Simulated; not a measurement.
# BSiH2 (quartet): PBE, BLYP, r2SCAN, B97M-V, PBE0, B3LYP over vertical spin and charge gaps, def2-QZVPP

Aim: run BSiH2 (quartet) with these functionals over vertical spin and charge gaps, and hold them against the top wave-function level at the same points.

Method: def2-QZVPP, all electrons in the functionals; program: unnamed code, Gaussian basis.

To be run: PBE, BLYP, r2SCAN, B97M-V, PBE0, B3LYP, at charge 0, quartet; charge 0, doublet; charge 0, sextet; charge 1, triplet; charge 1, quintet.

### 1 The system

The geometry is a PBE0/def2-TZVP stationary point (not a proven minimum).

4 atoms, charge 0, spin multiplicity 4.

Atoms are counted from 1 here; the program's logs count them from 0.

Bond lengths: Si1–B2 1.871 Å, Si1–H3 1.488 Å, Si1–H4 1.488 Å. Angles: B2–Si1–H3 125.4°, B2–Si1–H4 125.4°, H3–Si1–H4 109.2°.

No dispersion term is added; B97M-V holds VV10 nonlocal correlation. B3LYP takes the VWN-RPA correlation.

The geometry shown and the zero of energy belong to the point charge 0, quartet. The yardstick, UCCSD(T), and other wave-function levels (R restricted, U unrestricted, valence and pair active spaces) come from earlier runs.

### 2 PBE, charge 0, quartet

Contents of in.yaml:

```yaml
crystal:
  periodic: [false, false, false]
  atoms:
    - {symbol: Si, position_ang: [0.000000, 0.000000, 0.451790]}
    - {symbol: B, position_ang: [0.000000, 0.000000, -1.418773]}
    - {symbol: H, position_ang: [0.000000, 1.212692, 1.314369]}
    - {symbol: H, position_ang: [0.000000, -1.212692, 1.314369]}
basis:
  gaussian: {orbitals: "def2-QZVPP.json"}
magnetization: {spin_polarized: true, initial_magnetization: 3}
hamiltonian: {xc: {name: PBE}}
output: {orbitals: {seedname: orbitals}}
```

Run with:

```
dft run in.yaml --threads 1 --pin off --events-out ev --progress --plain --max-ram 2393MiB
```

The program printed (excerpt; [...] marks lines left out):

```text
Functional definition: PBE
  name "PBE"
  cite "Perdew, Burke & Ernzerhof, Phys. Rev. Lett. 77, 3865 (1996) doi:10.1103/PhysRevLett.77.3865"
  parent pbe
[...]
678 factors; their error is unknown
[...]
mean field -8576.14170915 eV, -315.1673946935 hartree, gradient 4.0e-5 eV, S^2 3.752219; 0 other end points of the search recorded, 0 dependent functions left out
reference -8576.14175782 eV, -315.1673964823 hartree; 12, 9 occupied and 175, 178 virtual orbitals, 678 factors
Total energy: -8576.14175782 eV, -315.1673964823 hartree
```

Run time: 3.4 s. Hardware: 1 thread of Arm Neoverse V2, shared host.

From the report: ⟨S²⟩ of the determinant 3.752 (pure quartet: 3.75).

### 3 PBE, charge 0, doublet

in.yaml: that of step 2 with these lines changed.

```diff
@@ -9,3 +9,3 @@
   gaussian: {orbitals: "def2-QZVPP.json"}
-magnetization: {spin_polarized: true, initial_magnetization: 3}
+magnetization: {spin_polarized: true, initial_magnetization: 1}
 hamiltonian: {xc: {name: PBE}}
```

Launched as before.

The program printed (excerpt; [...] marks lines left out):

```text
Functional definition: PBE
  name "PBE"
  cite "Perdew, Burke & Ernzerhof, Phys. Rev. Lett. 77, 3865 (1996) doi:10.1103/PhysRevLett.77.3865"
  parent pbe
[...]
678 factors; their error is unknown
[...]
mean field -8576.30938577 eV, -315.1735566958 hartree, gradient 6.1e-6 eV, S^2 0.847389; 14 other end points of the search recorded, 0 dependent functions left out
reference -8576.30942902 eV, -315.1735582852 hartree; 11, 10 occupied and 176, 177 virtual orbitals, 678 factors
Total energy: -8576.30942902 eV, -315.1735582852 hartree
```

Run time: 46 s. Hardware: 1 thread of Arm Neoverse V2, shared host; peak memory 0.41 GiB.

From the report: ⟨S²⟩ of the determinant 0.847 (pure doublet: 0.75).

From charge 0, quartet: -0.168 eV.

### 4 PBE, charge 0, sextet

in.yaml: that of step 3 with these lines changed.

```diff
@@ -9,3 +9,3 @@
   gaussian: {orbitals: "def2-QZVPP.json"}
-magnetization: {spin_polarized: true, initial_magnetization: 1}
+magnetization: {spin_polarized: true, initial_magnetization: 5}
 hamiltonian: {xc: {name: PBE}}
```

Launched as before.

The program printed (excerpt; [...] marks lines left out):

```text
Functional definition: PBE
  name "PBE"
  cite "Perdew, Burke & Ernzerhof, Phys. Rev. Lett. 77, 3865 (1996) doi:10.1103/PhysRevLett.77.3865"
  parent pbe
[...]
678 factors; their error is unknown
[...]
mean field -8569.76982846 eV, -314.9332323974 hartree, gradient 1.5e-5 eV, S^2 8.753309; 10 other end points of the search recorded, 0 dependent functions left out
reference -8569.76987650 eV, -314.9332341627 hartree; 13, 8 occupied and 174, 179 virtual orbitals, 678 factors
Total energy: -8569.76987650 eV, -314.9332341627 hartree
```

Wall time 22 s (1 thread of Arm Neoverse V2, shared host); peak memory 0.37 GiB.

From the report: ⟨S²⟩ of the determinant 8.753 (pure sextet: 8.75).

From charge 0, quartet: +6.372 eV.

### 5 PBE, charge 1, triplet

in.yaml: that of step 4 with these lines changed.

```diff
@@ -9,3 +9,4 @@
   gaussian: {orbitals: "def2-QZVPP.json"}
-magnetization: {spin_polarized: true, initial_magnetization: 5}
+total_charge: 1
+magnetization: {spin_polarized: true, initial_magnetization: 2}
 hamiltonian: {xc: {name: PBE}}
```

Launched as before.

The program printed (excerpt; [...] marks lines left out):

```text
Functional definition: PBE
  name "PBE"
  cite "Perdew, Burke & Ernzerhof, Phys. Rev. Lett. 77, 3865 (1996) doi:10.1103/PhysRevLett.77.3865"
  parent pbe
[...]
678 factors; their error is unknown
[...]
mean field -8568.25771870 eV, -314.8776633884 hartree, gradient 2.6e-5 eV, S^2 2.004079; 3 other end points of the search recorded, 0 dependent functions left out
reference -8568.25776709 eV, -314.8776651670 hartree; 11, 9 occupied and 176, 178 virtual orbitals, 678 factors
Total energy: -8568.25776709 eV, -314.8776651670 hartree
```

Wall time 7 s (1 thread of Arm Neoverse V2, shared host); peak memory 0.3 GiB.

From the report: ⟨S²⟩ of the determinant 2.004 (pure triplet: 2.00).

From charge 0, quartet: +7.884 eV.

### 6 PBE, charge 1, quintet

in.yaml: that of step 5 with these lines changed.

```diff
@@ -10,3 +10,3 @@
 total_charge: 1
-magnetization: {spin_polarized: true, initial_magnetization: 2}
+magnetization: {spin_polarized: true, initial_magnetization: 4}
 hamiltonian: {xc: {name: PBE}}
```

Same command.

The program printed (excerpt; [...] marks lines left out):

```text
Functional definition: PBE
  name "PBE"
  cite "Perdew, Burke & Ernzerhof, Phys. Rev. Lett. 77, 3865 (1996) doi:10.1103/PhysRevLett.77.3865"
  parent pbe
[...]
678 factors; their error is unknown
[...]
mean field -8563.71059817 eV, -314.7105597913 hartree, gradient 6.8e-6 eV, S^2 6.008419; 6 other end points of the search recorded, 0 dependent functions left out
reference -8563.71065032 eV, -314.7105617078 hartree; 12, 8 occupied and 175, 179 virtual orbitals, 678 factors
Total energy: -8563.71065032 eV, -314.7105617078 hartree
```

Run time: 15 s. Hardware: 1 thread of Arm Neoverse V2, shared host; peak memory 0.37 GiB.

From the report: ⟨S²⟩ of the determinant 6.008 (pure quintet: 6.00).

From charge 0, quartet: +12.431 eV.

### 7 BLYP, charge 0, quartet

in.yaml: that of step 6 with these lines changed.

```diff
@@ -9,5 +9,3 @@
   gaussian: {orbitals: "def2-QZVPP.json"}
-total_charge: 1
-magnetization: {spin_polarized: true, initial_magnetization: 4}
-hamiltonian: {xc: {name: PBE}}
-output: {orbitals: {seedname: orbitals}}
+magnetization: {spin_polarized: true, initial_magnetization: 3}
+hamiltonian: {xc: {name: BLYP}}
```

Launched as before.

The program printed (excerpt; [...] marks lines left out):

```text
Functional definition: BLYP
  name "BLYP"
  cite "Becke, Phys. Rev. A 38, 3098 (1988) doi:10.1103/PhysRevA.38.3098"
  cite "Lee, Yang & Parr, Phys. Rev. B 37, 785 (1988) doi:10.1103/PhysRevB.37.785"
[...]
678 factors; their error is unknown
[...]
mean field -8580.96201573 eV, -315.3445376932 hartree, gradient 6.1e-5 eV, S^2 3.751807; 0 other end points of the search recorded, 0 dependent functions left out
reference -8580.96232629 eV, -315.3445491061 hartree; 12, 9 occupied and 175, 178 virtual orbitals, 678 factors
Total energy: -8580.96232629 eV, -315.3445491061 hartree
```

It took 3.9 s on 1 thread of Arm Neoverse V2, shared host.

From the report: ⟨S²⟩ of the determinant 3.752 (pure quartet: 3.75).

### 8 BLYP, charge 0, doublet

in.yaml: that of step 7 with these lines changed.

```diff
@@ -9,3 +9,3 @@
   gaussian: {orbitals: "def2-QZVPP.json"}
-magnetization: {spin_polarized: true, initial_magnetization: 3}
+magnetization: {spin_polarized: true, initial_magnetization: 1}
 hamiltonian: {xc: {name: BLYP}}
```

Launched as before.

The program printed (excerpt; [...] marks lines left out):

```text
Functional definition: BLYP
  name "BLYP"
  cite "Becke, Phys. Rev. A 38, 3098 (1988) doi:10.1103/PhysRevA.38.3098"
  cite "Lee, Yang & Parr, Phys. Rev. B 37, 785 (1988) doi:10.1103/PhysRevB.37.785"
[...]
678 factors; their error is unknown
[...]
mean field -8581.32350946 eV, -315.3578223425 hartree, gradient 5.7e-6 eV, S^2 0.766029; 16 other end points of the search recorded, 0 dependent functions left out
reference -8581.32381087 eV, -315.3578334193 hartree; 11, 10 occupied and 176, 177 virtual orbitals, 678 factors
Total energy: -8581.32381087 eV, -315.3578334193 hartree
```

Wall time 38 s (1 thread of Arm Neoverse V2, shared host); peak memory 0.4 GiB.

From the report: ⟨S²⟩ of the determinant 0.766 (pure doublet: 0.75).

From charge 0, quartet: -0.361 eV.

### 9 BLYP, charge 0, sextet

in.yaml: that of step 8 with these lines changed.

```diff
@@ -9,3 +9,3 @@
   gaussian: {orbitals: "def2-QZVPP.json"}
-magnetization: {spin_polarized: true, initial_magnetization: 1}
+magnetization: {spin_polarized: true, initial_magnetization: 5}
 hamiltonian: {xc: {name: BLYP}}
```

The command is unchanged.

The program printed (excerpt; [...] marks lines left out):

```text
Functional definition: BLYP
  name "BLYP"
  cite "Becke, Phys. Rev. A 38, 3098 (1988) doi:10.1103/PhysRevA.38.3098"
  cite "Lee, Yang & Parr, Phys. Rev. B 37, 785 (1988) doi:10.1103/PhysRevB.37.785"
[...]
678 factors; their error is unknown
[...]
mean field -8574.24432171 eV, -315.0976669912 hartree, gradient 1.2e-5 eV, S^2 8.752910; 11 other end points of the search recorded, 0 dependent functions left out
reference -8574.24462428 eV, -315.0976781106 hartree; 13, 8 occupied and 174, 179 virtual orbitals, 678 factors
Total energy: -8574.24462428 eV, -315.0976781106 hartree
```

Wall time 25 s (1 thread of Arm Neoverse V2, shared host); peak memory 0.39 GiB.

From the report: ⟨S²⟩ of the determinant 8.753 (pure sextet: 8.75).

From charge 0, quartet: +6.718 eV.

### 10 BLYP, charge 1, triplet

in.yaml: that of step 9 with these lines changed.

```diff
@@ -9,3 +9,4 @@
   gaussian: {orbitals: "def2-QZVPP.json"}
-magnetization: {spin_polarized: true, initial_magnetization: 5}
+total_charge: 1
+magnetization: {spin_polarized: true, initial_magnetization: 2}
 hamiltonian: {xc: {name: BLYP}}
```

The command is unchanged.

The program printed (excerpt; [...] marks lines left out):

```text
Functional definition: BLYP
  name "BLYP"
  cite "Becke, Phys. Rev. A 38, 3098 (1988) doi:10.1103/PhysRevA.38.3098"
  cite "Lee, Yang & Parr, Phys. Rev. B 37, 785 (1988) doi:10.1103/PhysRevB.37.785"
[...]
678 factors; their error is unknown
[...]
mean field -8573.36370726 eV, -315.0653050072 hartree, gradient 3.0e-5 eV, S^2 2.002506; 3 other end points of the search recorded, 0 dependent functions left out
reference -8573.36401625 eV, -315.0653163623 hartree; 11, 9 occupied and 176, 178 virtual orbitals, 678 factors
Total energy: -8573.36401625 eV, -315.0653163623 hartree
```

Run time: 8.5 s. Hardware: 1 thread of Arm Neoverse V2, shared host; peak memory 0.3 GiB.

From the report: ⟨S²⟩ of the determinant 2.003 (pure triplet: 2.00).

From charge 0, quartet: +7.598 eV.

### 11 BLYP, charge 1, quintet

in.yaml: that of step 10 with these lines changed.

```diff
@@ -10,3 +10,3 @@
 total_charge: 1
-magnetization: {spin_polarized: true, initial_magnetization: 2}
+magnetization: {spin_polarized: true, initial_magnetization: 4}
 hamiltonian: {xc: {name: BLYP}}
```

The command is unchanged.

The program printed (excerpt; [...] marks lines left out):

```text
Functional definition: BLYP
  name "BLYP"
  cite "Becke, Phys. Rev. A 38, 3098 (1988) doi:10.1103/PhysRevA.38.3098"
  cite "Lee, Yang & Parr, Phys. Rev. B 37, 785 (1988) doi:10.1103/PhysRevB.37.785"
[...]
678 factors; their error is unknown
[...]
mean field -8568.60148702 eV, -314.8902966412 hartree, gradient 1.1e-5 eV, S^2 6.007790; 6 other end points of the search recorded, 0 dependent functions left out
reference -8568.60179111 eV, -314.8903078164 hartree; 12, 8 occupied and 175, 179 virtual orbitals, 678 factors
Total energy: -8568.60179111 eV, -314.8903078164 hartree
```

Run time: 22 s. Hardware: 1 thread of Arm Neoverse V2, shared host; peak memory 0.35 GiB.

From the report: ⟨S²⟩ of the determinant 6.008 (pure quintet: 6.00).

From charge 0, quartet: +12.361 eV.

### 12 r2SCAN, charge 0, quartet

in.yaml: that of step 11 with these lines changed.

```diff
@@ -9,4 +9,3 @@
   gaussian: {orbitals: "def2-QZVPP.json"}
-total_charge: 1
-magnetization: {spin_polarized: true, initial_magnetization: 4}
-hamiltonian: {xc: {name: BLYP}}
+magnetization: {spin_polarized: true, initial_magnetization: 3}
+hamiltonian: {xc: {name: r2SCAN}}
```

Same command.

The program printed (excerpt; [...] marks lines left out):

```text
Functional definition: r2SCAN
  name "r2SCAN"
  cite "Furness, Kaplan, Ning, Perdew & Sun, J. Phys. Chem. Lett. 11, 8208 (2020) doi:10.1021/acs.jpclett.0c02405"
  cite "Furness, Kaplan, Ning, Perdew & Sun, J. Phys. Chem. Lett. 11, 9248 (2020) doi:10.1021/acs.jpclett.0c03077"
  parent r2scan
[...]
678 factors; their error is unknown
[...]
mean field -8580.40352083 eV, -315.3240133841 hartree, gradient 6.2e-5 eV, S^2 3.754429; 0 other end points of the search recorded, 0 dependent functions left out
reference -8580.40354109 eV, -315.3240141287 hartree; 12, 9 occupied and 175, 178 virtual orbitals, 678 factors
Total energy: -8580.40354109 eV, -315.3240141287 hartree
```

Run time: 7.5 s. Hardware: 1 thread of Arm Neoverse V2, shared host.

From the report: ⟨S²⟩ of the determinant 3.754 (pure quartet: 3.75).

### 13 r2SCAN, charge 0, doublet

in.yaml: that of step 12 with these lines changed.

```diff
@@ -9,3 +9,3 @@
   gaussian: {orbitals: "def2-QZVPP.json"}
-magnetization: {spin_polarized: true, initial_magnetization: 3}
+magnetization: {spin_polarized: true, initial_magnetization: 1}
 hamiltonian: {xc: {name: r2SCAN}}
```

The command is unchanged.

The program printed (excerpt; [...] marks lines left out):

```text
Functional definition: r2SCAN
  name "r2SCAN"
  cite "Furness, Kaplan, Ning, Perdew & Sun, J. Phys. Chem. Lett. 11, 8208 (2020) doi:10.1021/acs.jpclett.0c02405"
  cite "Furness, Kaplan, Ning, Perdew & Sun, J. Phys. Chem. Lett. 11, 9248 (2020) doi:10.1021/acs.jpclett.0c03077"
  parent r2scan
[...]
678 factors; their error is unknown
[...]
mean field -8580.41324641 eV, -315.3243707927 hartree, gradient 1.7e-5 eV, S^2 1.144797; 14 other end points of the search recorded, 0 dependent functions left out
reference -8580.41326592 eV, -315.3243715096 hartree; 11, 10 occupied and 176, 177 virtual orbitals, 678 factors
Total energy: -8580.41326592 eV, -315.3243715096 hartree
```

Wall time 1.8 min (1 thread of Arm Neoverse V2, shared host); peak memory 0.48 GiB.

From the report: ⟨S²⟩ of the determinant 1.145 (pure doublet: 0.75).

From charge 0, quartet: -0.010 eV.

### 14 r2SCAN, charge 0, sextet

in.yaml: that of step 13 with these lines changed.

```diff
@@ -9,3 +9,3 @@
   gaussian: {orbitals: "def2-QZVPP.json"}
-magnetization: {spin_polarized: true, initial_magnetization: 1}
+magnetization: {spin_polarized: true, initial_magnetization: 5}
 hamiltonian: {xc: {name: r2SCAN}}
```

Launched as before.

The program printed (excerpt; [...] marks lines left out):

```text
Functional definition: r2SCAN
  name "r2SCAN"
  cite "Furness, Kaplan, Ning, Perdew & Sun, J. Phys. Chem. Lett. 11, 8208 (2020) doi:10.1021/acs.jpclett.0c02405"
  cite "Furness, Kaplan, Ning, Perdew & Sun, J. Phys. Chem. Lett. 11, 9248 (2020) doi:10.1021/acs.jpclett.0c03077"
  parent r2scan
[...]
678 factors; their error is unknown
[...]
mean field -8574.18703510 eV, -315.0955617471 hartree, gradient 3.2e-5 eV, S^2 8.758247; 4 other end points of the search recorded, 0 dependent functions left out
reference -8574.18705506 eV, -315.0955624808 hartree; 13, 8 occupied and 174, 179 virtual orbitals, 678 factors
Total energy: -8574.18705506 eV, -315.0955624808 hartree
```

It took 22 s on 1 thread of Arm Neoverse V2, shared host; peak memory 0.35 GiB.

From the report: ⟨S²⟩ of the determinant 8.758 (pure sextet: 8.75).

From charge 0, quartet: +6.216 eV.

### 15 r2SCAN, charge 1, triplet

in.yaml: that of step 14 with these lines changed.

```diff
@@ -9,3 +9,4 @@
   gaussian: {orbitals: "def2-QZVPP.json"}
-magnetization: {spin_polarized: true, initial_magnetization: 5}
+total_charge: 1
+magnetization: {spin_polarized: true, initial_magnetization: 2}
 hamiltonian: {xc: {name: r2SCAN}}
```

The command is unchanged.

The program printed (excerpt; [...] marks lines left out):

```text
Functional definition: r2SCAN
  name "r2SCAN"
  cite "Furness, Kaplan, Ning, Perdew & Sun, J. Phys. Chem. Lett. 11, 8208 (2020) doi:10.1021/acs.jpclett.0c02405"
  cite "Furness, Kaplan, Ning, Perdew & Sun, J. Phys. Chem. Lett. 11, 9248 (2020) doi:10.1021/acs.jpclett.0c03077"
  parent r2scan
[...]
678 factors; their error is unknown
[...]
mean field -8572.44153128 eV, -315.0314156650 hartree, gradient 7.9e-5 eV, S^2 2.006152; 0 other end points of the search recorded, 0 dependent functions left out
reference -8572.44154865 eV, -315.0314163034 hartree; 11, 9 occupied and 176, 178 virtual orbitals, 678 factors
Total energy: -8572.44154865 eV, -315.0314163034 hartree
```

It took 7 s on 1 thread of Arm Neoverse V2, shared host.

From the report: ⟨S²⟩ of the determinant 2.006 (pure triplet: 2.00).

From charge 0, quartet: +7.962 eV.

### 16 r2SCAN, charge 1, quintet

in.yaml: that of step 15 with these lines changed.

```diff
@@ -10,3 +10,3 @@
 total_charge: 1
-magnetization: {spin_polarized: true, initial_magnetization: 2}
+magnetization: {spin_polarized: true, initial_magnetization: 4}
 hamiltonian: {xc: {name: r2SCAN}}
```

Launched as before.

The program printed (excerpt; [...] marks lines left out):

```text
Functional definition: r2SCAN
  name "r2SCAN"
  cite "Furness, Kaplan, Ning, Perdew & Sun, J. Phys. Chem. Lett. 11, 8208 (2020) doi:10.1021/acs.jpclett.0c02405"
  cite "Furness, Kaplan, Ning, Perdew & Sun, J. Phys. Chem. Lett. 11, 9248 (2020) doi:10.1021/acs.jpclett.0c03077"
  parent r2scan
[...]
678 factors; their error is unknown
[...]
mean field -8567.89856968 eV, -314.8644649056 hartree, gradient 4.1e-6 eV, S^2 6.019124; 3 other end points of the search recorded, 0 dependent functions left out
reference -8567.89858843 eV, -314.8644655944 hartree; 12, 8 occupied and 175, 179 virtual orbitals, 678 factors
Total energy: -8567.89858843 eV, -314.8644655944 hartree
```

It took 24 s on 1 thread of Arm Neoverse V2, shared host; peak memory 0.37 GiB.

From the report: ⟨S²⟩ of the determinant 6.019 (pure quintet: 6.00).

From charge 0, quartet: +12.505 eV.

### 17 B97M-V, charge 0, quartet

in.yaml: that of step 16 with these lines changed.

```diff
@@ -9,4 +9,3 @@
   gaussian: {orbitals: "def2-QZVPP.json"}
-total_charge: 1
-magnetization: {spin_polarized: true, initial_magnetization: 4}
-hamiltonian: {xc: {name: r2SCAN}}
+magnetization: {spin_polarized: true, initial_magnetization: 3}
+hamiltonian: {xc: {name: B97M-V}}
```

Launched as before.

The program printed (excerpt; [...] marks lines left out):

```text
Functional definition: B97M-V
  name "B97M-V"
  cite "Mardirossian & Head-Gordon, J. Chem. Phys. 142, 074111 (2015) doi:10.1063/1.4907719"
  cite "Becke, J. Chem. Phys. 107, 8554 (1997) doi:10.1063/1.475007"
  cite "Vydrov & Van Voorhis, J. Chem. Phys. 133, 244103 (2010) doi:10.1063/1.3521275"
  # Of w^i u^j: cxij and so on, Table III.
[...]
  gx(w, u) = cx00 + cx01*u + cx02*u^2 + (cx10 + cx11*u)*w
[...]
  gos(w, u) = cos00 + cos01*u + cos03*u^3 + cos10*w + cos32*w^3*u^2
[...]
      + integral(e_c_pw_mod_opposite_spin*gos(b97_w_opposite, b97_u_opposite)) + vv10(b, c)
678 factors; their error is unknown
[...]
mean field -8579.78122020 eV, -315.3011442579 hartree, gradient 2.8e-5 eV, S^2 3.754250; 0 other end points of the search recorded, 0 dependent functions left out
reference -8579.78128826 eV, -315.3011467588 hartree; 12, 9 occupied and 175, 178 virtual orbitals, 678 factors
Total energy: -8579.78128826 eV, -315.3011467588 hartree
```

Wall time 13 s (1 thread of Arm Neoverse V2, shared host); peak memory 0.28 GiB.

From the report: ⟨S²⟩ of the determinant 3.754 (pure quartet: 3.75).

### 18 B97M-V, charge 0, doublet

in.yaml: that of step 17 with these lines changed.

```diff
@@ -9,3 +9,3 @@
   gaussian: {orbitals: "def2-QZVPP.json"}
-magnetization: {spin_polarized: true, initial_magnetization: 3}
+magnetization: {spin_polarized: true, initial_magnetization: 1}
 hamiltonian: {xc: {name: B97M-V}}
```

The command is unchanged.

The program printed (excerpt; [...] marks lines left out):

```text
Functional definition: B97M-V
  name "B97M-V"
  cite "Mardirossian & Head-Gordon, J. Chem. Phys. 142, 074111 (2015) doi:10.1063/1.4907719"
  cite "Becke, J. Chem. Phys. 107, 8554 (1997) doi:10.1063/1.475007"
  cite "Vydrov & Van Voorhis, J. Chem. Phys. 133, 244103 (2010) doi:10.1063/1.3521275"
  # Of w^i u^j: cxij and so on, Table III.
[...]
  gx(w, u) = cx00 + cx01*u + cx02*u^2 + (cx10 + cx11*u)*w
[...]
  gos(w, u) = cos00 + cos01*u + cos03*u^3 + cos10*w + cos32*w^3*u^2
[...]
      + integral(e_c_pw_mod_opposite_spin*gos(b97_w_opposite, b97_u_opposite)) + vv10(b, c)
678 factors; their error is unknown
[...]
mean field -8579.90621696 eV, -315.3057378041 hartree, gradient 1.2e-5 eV, S^2 0.816307; 16 other end points of the search recorded, 0 dependent functions left out
reference -8579.90627982 eV, -315.3057401140 hartree; 11, 10 occupied and 176, 177 virtual orbitals, 678 factors
Total energy: -8579.90627982 eV, -315.3057401140 hartree
```

Wall time 1.9 min (1 thread of Arm Neoverse V2, shared host); peak memory 0.54 GiB.

From the report: ⟨S²⟩ of the determinant 0.816 (pure doublet: 0.75).

From charge 0, quartet: -0.125 eV.

(Continued in part 2 of 2.)
